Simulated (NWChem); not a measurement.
# PF3 (phosphorus trifluoride) at SVWN5/6-311+G(d,p)

Aim: a geometry optimisation of PF3 (phosphorus trifluoride). 

The calculation is run with NWChem 7.3.0.

2 further runs of the same task are left out: 2 set aside as unsound or not needed.

**Experimental background.**

NIST CCCBDB quotes, for the gas: dipole moment 1.03 D.

The runs below are set against these values where they give the same quantity.

## 1. The system as given

PF3: 4 atoms, total charge 0, spin state singlet. SMILES: `FP(F)F`. The shape is that of a PBE0-D4/def2-TZVP optimisation. The run starts from this shape.

Bond lengths: F1–P2 1.572 Å, P2–F3 1.572 Å, P2–F4 1.572 Å. Angles: F1–P2–F3 97.6°, F1–P2–F4 97.6°, F3–P2–F4 97.6°.

## 2. A structure relaxation at SVWN5/6-311+G(d,p)

File f3p.nw:

```
start f3p
title "F3P optimise"
memory stack 880 mb heap 220 mb global 1100 mb

geometry units angstrom
F        0.834400      -0.663200       0.874500
P       -0.297500       0.314600       0.392300
F       -1.061900      -0.696500      -0.536900
F        0.525000       1.045200      -0.730000
end

basis "ao basis" spherical bse
* library 6-311+G**
end

dft
xc slater vwn_5
grid fine
convergence energy 1e-08
maxiter 100
mulliken
noprint "final vectors analysis"
end

driver
tight
maxiter 40
end

task dft optimize
```

Started as:

```
$ nwchem f3p.nw > f3p.out
```

Standard output:

```text
[...]
 Group name             C3
[...]
          Wavefunction type:  closed shell.
          No. of atoms     :     4
          No. of electrons :    42
[...]
          Charge           :     0
          Spin multiplicity:     1
[...]
          AO basis - number of functions:    96
[...]
              XC Information
              --------------
                        Slater Exchange Functional  1.000 local
                      VWN V Correlation Functional  1.000 local
[...]
 d= 0,ls=0.0,diis     1   -637.7735938711 -8.29D+02  1.71D-02  4.80D+00     0.5
[...]
         Total DFT energy =     -637.943906092287
[...]
  wavefunction    = closed shell
[...]
@    0    -637.94390609  0.0D+00  0.01899  0.00950  0.00000  0.00000      4.0
[...]
         Total DFT energy =     -637.945318982655
[...]
@    1    -637.94536719 -1.5D-03  0.00058  0.00036  0.02221  0.04188      8.5
[...]
@    3    -637.94538064 -2.5D-07  0.00003  0.00002  0.00038  0.00075     14.1
[...]
         Total DFT energy =     -637.945380648787
[...]
         Total DFT energy =   -637.945380648787
[...]
@    4    -637.94538065 -9.8D-09  0.00000  0.00000  0.00007  0.00014     15.9
[...]
 d= 0,ls=0.0,diis     2   -637.9453806468  3.90D-09  9.31D-07  6.89D-08    16.4
         Total DFT energy =     -637.945380646790
      One electron energy =    -1261.960930488701
           Coulomb energy =      487.882144484504
    Exchange-Corr. energy =      -51.440654878061
 Nuclear repulsion energy =      187.574060235468
[...]
      Total Density - Mulliken Population Analysis
     ---------------------------------------------
    Atom       Charge   Shell Charges
 -----------   ------   -------------------------------------------------------
    1 F    9     9.20   1.07  0.93  1.19  1.08  2.30  0.91  1.77 -0.10  0.06  0.00
    2 P   15    14.41   0.79  1.18  0.90  1.08  1.03  1.11  2.02  3.83  0.64  1.25  0.14  0.07  0.01  0.35
    3 F    9     9.20   1.07  0.93  1.19  1.08  2.30  0.91  1.77 -0.10  0.06  0.00
    4 F    9     9.20   1.07  0.93  1.19  1.08  2.30  0.91  1.77 -0.10  0.06  0.00
[...]
         Total DFT energy =   -637.945380646790
[...]
                         DFT ENERGY GRADIENTS
    atom               coordinates                        gradient
                 x          y          z           x          y          z
   1 F      -2.160734  -1.478188  -0.535483   -0.000000  -0.000000  -0.000002
   2 P       0.000000  -0.000000   0.975517   -0.000000   0.000000   0.000005
   3 F      -0.199781   2.610345  -0.535483   -0.000000   0.000000  -0.000002
   4 F       2.360515  -1.132157  -0.535483    0.000000   0.000000  -0.000002
[...]
@    5    -637.94538065  2.0D-09  0.00000  0.00000  0.00000  0.00000     17.6
[...]
      Optimization converged
[...]
@    5    -637.94538065  2.0D-09  0.00000  0.00000  0.00000  0.00000     17.6
[...]
```

Run time: 18 s. Hardware: 1 thread of AMD EPYC 9R14 (Zen 4), shared host; peak memory 0.12 GiB.

The path in brief:

| step | energy from the first frame kept (eV) |
| --- | --- |
| 0 | 0.0000 |
| 1 | -0.0398 |
| 2 | -0.0401 |
| 3 | -0.0401 |
| 4 | -0.0401 |
| 5 | -0.0401 |

After the run. Bond lengths: F1–P2 1.600 Å, P2–F3 1.600 Å, P2–F4 1.600 Å. Angles: F1–P2–F3 97.2°, F1–P2–F4 97.2°, F3–P2–F4 97.2°.

## 3. Summary of results

At SVWN5/6-311+G**:

| quantity | value |
| --- | --- |
| total energy at the end | -637.94538 Eh |
| dipole moment | 1.50 D |

**Reading.** At the final geometry: Bond lengths: F1–P2 1.600 Å, P2–F3 1.600 Å, P2–F4 1.600 Å. Angles: F1–P2–F3 97.2°, F1–P2–F4 97.2°, F3–P2–F4 97.2°. The optimisation took 6 steps and changed the energy by -0.040 eV. Mulliken charges run from -0.20 on F1 to +0.59 on P2; in a basis this large or diffuse they mean little. Experiment gives 1.03 D for the dipole moment (NIST CCCBDB), so the computed value is 0.47 D (46 %) too high.
